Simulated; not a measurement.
In plane-wave PAW PBE, RuS$_{2}$ in the cubic phase (Pa-3; Ru on 4a, S on 8c) relaxes to a = 5.649 Å. Ru has 6 nearest neighbours from 2.36 Å (octahedral); S has 4 nearest neighbours from 2.22 Å (tetrahedral). Against the elements it lies at -0.57 eV/atom, with no fitted shifts.

It is gapped at this level: 0.57 eV (indirect). The valence maximum lies on the Γ–X line, 89 % of the way from Γ and the conduction minimum at Γ.

Measured, for comparison: ΔH_f (eV/atom) -0.71 [room temperature; 298 K; as given in Amanda Wang, Ryan Kingsbury, Matthew McDermott et al., Scientific Reports (2021), doi:10.1038/s41598-021-94550-5] against -0.57. The calculation is for a static lattice.

The cell was relaxed with PBE under the symmetry of its start. No spin polarisation was allowed. The references are the lowest solids computed at this level, not always the standard phases. Scalar-relativistic: spin–orbit coupling is off unless named, which matters more the heavier the elements.

Potentials: the earlier of the program's two PAW sets.
